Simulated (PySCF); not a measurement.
# BHLYP/cc-pVTZ run of CHO+ (SMILES C#[O+])

What is the energy change on altering one bond length of CHO+ at BHLYP/cc-pVTZ? 

Program for the calculation: PySCF 2.14.0.

4 further runs of the same task are left out: 1 that didn't finish, 3 set aside as unsound or not needed.

### 1 The structure to begin with

The species is CHO+ (3 atoms), meant as a singlet with charge +1. As SMILES, `C#[O+]`. The coordinates come from a GFN2-xTB relaxation.

Bond lengths: C1–O2 1.091 Å, C1–H3 1.098 Å. Angles: O2–C1–H3 179.9°.

### 2 The energy at BHLYP/cc-pVTZ

File run.py:

```python
from pyscf import gto, dft

molecule = gto.M(
    atom='C 0.000660 0.002380 0.000800; O 0.164200 1.060720 0.207090; H -0.164860 -1.063100 -0.207890',
    charge=1,
    spin=0,
    max_memory=1860,
    basis='cc-pvtz',
    verbose=3,
)

calc0 = dft.RKS(molecule, xc='bhandhlyp')
calc0.grids.level = 5
calc0.conv_tol = 1e-10
calc0.kernel()
if not calc0.converged:
    calc0 = calc0.newton().run(calc0.mo_coeff, calc0.mo_occ)

e_final = calc0.e_tot
print(f'total energy: {e_final:.8f} hartree')
```

Command:

```console
$ OMP_NUM_THREADS=1 python run.py
```

Output:

```text
converged SCF energy = -113.532022398232
total energy: -113.53202240 hartree
```

It took 5.1 s on 1 thread of Arm Neoverse V1, shared host; peak memory 0.34 GiB.

### 3 The distorted shape

File run.py:

```python
from pyscf import gto, dft

system = gto.Mole()
system.atom = 'C 0.199285 1.280963 0.251229; O 0.362825 2.339303 0.457519; H -0.164860 -1.063100 -0.207890'
system.max_memory = 1860
system.basis = 'cc-pvtz'
system.charge = 1
system.verbose = 4
system.spin = 0
system.build()

calc0 = dft.RKS(system, xc='bhandhlyp')
calc0.conv_tol = 1e-10
calc0.grids.level = 5
calc0.kernel()
if not calc0.converged:
    calc0 = calc0.newton().run(calc0.mo_coeff, calc0.mo_occ)

etot = calc0.e_tot
print(f'total energy: {etot:.8f} hartree')
```

Command:

```console
$ OMP_NUM_THREADS=1 python run.py
```

Output:

```text
PySCF version 2.14.0

[INPUT] num. atoms = 3
[INPUT] num. electrons = 14
[INPUT] charge = 1
[INPUT] spin (= nelec alpha-beta = 2S) = 0
[INPUT] symmetry False subgroup None
[INPUT] Mole.unit = angstrom
[INPUT] Symbol           X                Y                Z      unit          X                Y                Z       unit  Magmom
[INPUT]  1 C      0.199285000000   1.280963000000   0.251229000000 AA    0.376594070734   2.420669245701   0.474754004548 Bohr   0.0
[INPUT]  2 O      0.362825000000   2.339303000000   0.457519000000 AA    0.685639881145   4.420641992373   0.864585606785 Bohr   0.0
[INPUT]  3 H     -0.164860000000  -1.063100000000  -0.207890000000 AA   -0.311540248896  -2.008967843025  -0.392855164036 Bohr   0.0

nuclear repulsion = 25.8119096534
number of shells = 24
number of NR pGTOs = 100
number of NR cGTOs = 74
basis = cc-pvtz
ecp = {}

******** <class 'pyscf.dft.rks.RKS'> ********
method = RKS
initial guess = minao
damping factor = 0
level_shift factor = 0
DIIS = <class 'pyscf.scf.diis.CDIIS'>
diis_start_cycle = 1
diis_space = 8
diis_damp = 0
SCF conv_tol = 1e-10
SCF conv_tol_grad = None
SCF max_cycles = 50
direct_scf = True
direct_scf_tol = 1e-13
XC library pyscf.dft.libxc version 7.0.0
    S. Lehtola, C. Steigemann, M. J.T. Oliveira, and M. A.L. Marques.,  SoftwareX 7, 1–5 (2018)
XC functionals = bhandhlyp
    Defined through Gaussian implementation.
radial grids:
    Treutler-Ahlrichs [JCP 102, 346 (1995); DOI:10.1063/1.469408] (M4) radial grids

becke partition: Becke, JCP 88, 2547 (1988); DOI:10.1063/1.454033
pruning grids: <function nwchem_prune>
grids dens level: 5
symmetrized grids: False
atomic radii adjust function: <function treutler_atomic_radii_adjust>
small_rho_cutoff = 0
Set gradient conv threshold to 1e-05
Initial guess from minao.
tot grids = 109496
init E= -113.906940210915
  HOMO = -0.389711927727813  LUMO = -0.184477230778711  gap/eV = 5.58472
cycle= 1 E= -113.271488490431  delta_E= 0.635  |g|= 0.602  |ddm|= 1.32
  HOMO = -0.701773483844607  LUMO = -0.547519699359997  gap/eV = 4.19746
cycle= 2 E= -113.147939034494  delta_E= 0.124  |g|= 1.08  |ddm|= 0.697
  HOMO = -0.735902840203567  LUMO = -0.514011650338832  gap/eV = 6.03797
cycle= 3 E= -113.358677943017  delta_E= -0.211  |g|= 0.031  |ddm|= 0.381
  HOMO = -0.742151175727374  LUMO = -0.493459896332219  gap/eV = 6.76723
cycle= 4 E= -113.359057669392  delta_E= -0.00038  |g|= 0.00945  |ddm|= 0.0476
  HOMO = -0.738744512945562  LUMO = -0.492073467818445  gap/eV = 6.71226
cycle= 5 E= -113.359078397123  delta_E= -2.07e-05  |g|= 0.00425  |ddm|= 0.00918
  HOMO = -0.73975201688897  LUMO = -0.491640995649876  gap/eV = 6.75144
cycle= 6 E= -113.359083723717  delta_E= -5.33e-06  |g|= 0.000713  |ddm|= 0.00369
  HOMO = -0.739637968703216  LUMO = -0.491745967195799  gap/eV = 6.74548
cycle= 7 E= -113.359083883891  delta_E= -1.6e-07  |g|= 0.000181  |ddm|= 0.000539
  HOMO = -0.739627210183652  LUMO = -0.491766411611241  gap/eV = 6.74464
cycle= 8 E= -113.359083891357  delta_E= -7.47e-09  |g|= 1.52e-05  |ddm|= 0.000118
  HOMO = -0.739629935558664  LUMO = -0.491762827781903  gap/eV = 6.74481
cycle= 9 E= -113.359083891446  delta_E= -8.93e-11  |g|= 3.88e-06  |ddm|= 1.66e-05
  HOMO = -0.739628475587292  LUMO = -0.491763514280889  gap/eV = 6.74475
Extra cycle  E= -113.359083891446  delta_E= 8.81e-13  |g|= 4.5e-06  |ddm|= 5.28e-06
converged SCF energy = -113.359083891446
total energy: -113.35908389 hartree
```

It took 5.1 s on 1 thread of Arm Neoverse V1, shared host; peak memory 0.34 GiB.

### 4 Outcome

At BHLYP/cc-pVTZ:

```
                                                         quantity          value
                                        first shape: total energy  -113.53202 Eh
                                         first shape: HOMO energy      -24.51 eV
                                         first shape: LUMO energy       -8.58 eV
                                       first shape: HOMO–LUMO gap       15.93 eV
                                    distorted shape: total energy  -113.35908 Eh
                                     distorted shape: HOMO energy      -20.13 eV
                                     distorted shape: LUMO energy      -13.38 eV
                                   distorted shape: HOMO–LUMO gap        6.74 eV
energy change with the C1–H3 bond stretched from 1.098 to 2.416 Å       4.706 eV
```

What this shows: With the C1–H3 bond stretched from 1.098 to 2.416 Å the energy rises by 4.71 eV (454 kJ/mol). The first shape isn't relaxed at this level, so the change isn't measured from a minimum. Mulliken charges (first shape) run from +0.21 on O2 to +0.48 on C1.
